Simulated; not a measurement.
**B₂ (quintet): trial inputs and their diagnosis**

2 inputs are run for B₂ (quintet) as typed; the log has to tell whether the result can be used and what must change.

Method: the settings change from run to run; program: unnamed code, Gaussian basis.

17 further runs of the same task are left out: 3 for a known fault of the program, 5 that didn't finish, 9 set aside as unsound or not needed.

### Step 1. What is computed

The geometry is a PBE0/def2-TZVP stationary point (not a proven minimum) of the parent state, kept for this charge and spin.

2 atoms, charge 0, spin multiplicity 5.

Atoms are counted from 1 here; the program's logs count them from 0.

Bond lengths: B1–B2 1.562 Å.

### Step 2. Try 1

in.yaml reads:

```yaml
crystal:
  periodic: [false, false, false]
  atoms:
    - {symbol: B, position_ang: [0.000000, 0.000000, 0.000000]}
    - {symbol: B, position_ang: [0.000000, 0.000000, 1.561787]}
basis:
  gaussian: {orbitals: cc-pVDZ}
magnetization: {spin_polarized: false, initial_magnetization: 4}
correlation: {method: sc_nevpt2, electrons: outside_noble_gas, active_space: {window: {electrons: 10, orbitals: 2}}}
scf: {lower_state_search: full}
```

Command:

```
> dft run in.yaml --threads 1 --pin off --events-out ev --progress --plain --max-ram 2393MiB
```

Log:

```text
Functional definition: HF
  name "HF"
  cite "Fock, Z. Phys. 61, 126 (1930) doi:10.1007/BF01340294"
  parent pbe
  exchange = exact_x
  correlation = 0
266 factors; integrals over basis functions are off by at most 1.4e-3 eV
mean field evaluation 1: about -1336.7984 eV, gradient 8.3e0 eV
mean field evaluation 2: about -1336.8026 eV, gradient 8.3e0 eV
mean field evaluation 4: about -1337.7799 eV, gradient 7.5e-1 eV
mean field evaluation 8: about -1337.7907 eV, gradient 5.8e-4 eV
mean field evaluation 16: about -1299.9497 eV, gradient 5.5e1 eV
mean field evaluation 32: about -1337.7905 eV, gradient 1.1e-1 eV
mean field evaluation 64: about -1337.7705 eV, gradient 4.3e-1 eV
mean field -1337.79066010 eV, -49.1628999715 hartree, gradient 2.4e-6 eV, S^2 6.000000; 5 other end points of the search recorded, 0 dependent functions left out
reference -1337.79066010 eV, -49.1628999715 hartree; 7, 3 occupied and 21, 25 virtual orbitals, 266 factors
Error: 10 electrons in 2 orbitals form no window around the highest filled level of the reference
```

Run time: 0.18 s. Hardware: 1 thread of Intel Xeon Platinum 8375C at 2.90GHz, shared host.

What is wrong: The run stopped with an error. The active window can't be built from these electrons and orbitals. Cure: choose counts that fit the spin, the electrons and the basis.

### Step 3. Try 2

in.yaml reads:

```yaml
crystal:
  periodic: [false, false, false]
  atoms:
    - {symbol: B, position_ang: [0.000000, 0.000000, 0.000000]}
    - {symbol: B, position_ang: [0.000000, 0.000000, 2.951309]}
basis:
  gaussian: {orbitals: def2-SVP}
magnetization: {spin_polarized: false, initial_magnetization: 4}
correlation: {method: bccd_t, electrons: outside_noble_gas}
scf: {lower_state_search: off}
output: {forces: true}
```

The command is unchanged.

Log, cut to the lines that bear on the results:

```text
Functional definition: HF
  name "HF"
  cite "Fock, Z. Phys. 61, 126 (1930) doi:10.1007/BF01340294"
  parent pbe
[...]
288 factors; integrals over basis functions are off by at most 6.4e-4 eV
[...]
mean field -1331.57908778 eV, -48.9346288990 hartree, gradient 1.9e-6 eV, S^2 6.000000; 1 other end points of the search recorded, 0 dependent functions left out
2 core orbitals not correlated: weight in the atoms' cores, before any rotation towards them, 1.000 or more for the frozen orbitals, at most 0.000 for the correlated occupied ones
reference -1331.57908778 eV, -48.9346288990 hartree; 5, 1 occupied and 21, 25 virtual orbitals, 288 factors
second order -1.33014125 eV of doubles, -0.06066317 eV of singles
cycle   1  -1.82021213 eV  change   -4.3e-1 eV  update   7.0e-2
[...]
cycle  29  -2.17629087 eV  change    6.3e-9 eV  update   6.8e-8
perturbative correction -0.13530351 eV, -0.0049723125 hartree
[...]
Total energy: -1333.89068216 eV, -49.0195784259 hartree
Atom 0 at     0.000000     0.000000     0.000000 Å, force     0.000000     0.000000     1.484502 eV/Å
Atom 1 at     0.000000     0.000000     2.951309 Å, force     0.000000    -0.000000    -1.484502 eV/Å
Dipole moment:    -0.000000    -0.000000    -0.317097 e Å
Checks for a lower state left out: starts, cluster_reference, orbital_swaps, neighbouring_geometries, increment
```

Wall time 1.8 s (1 thread of Intel Xeon Platinum 8375C at 2.90GHz, shared host).

What is wrong: The run converged, which proves nothing about the input. The coordinates are scaled by the bohr-ångström factor. The shortest distance is 2.95 Å, against 1.56 Å in the geometry of step 1. Its energy belongs to another geometry. Cure: restore the coordinates in ångström.

### Step 4. How the runs ended

```csv
try,level,ended,cause,time
1,"NEVPT2(10,2)/cc-pVDZ",stopped by an error,the active window can't be built from these electrons and orbitals,0.18 s
2,BCCD(T) on ROHF/def2-SVP,converged,the coordinates are scaled by the bohr-ångström factor,1.8 s
```

1 stopped by an error, 1 converged. The input that converges on a wrong geometry or spin is the dangerous one: no error points at it, so geometry and ⟨S²⟩ have to be checked.
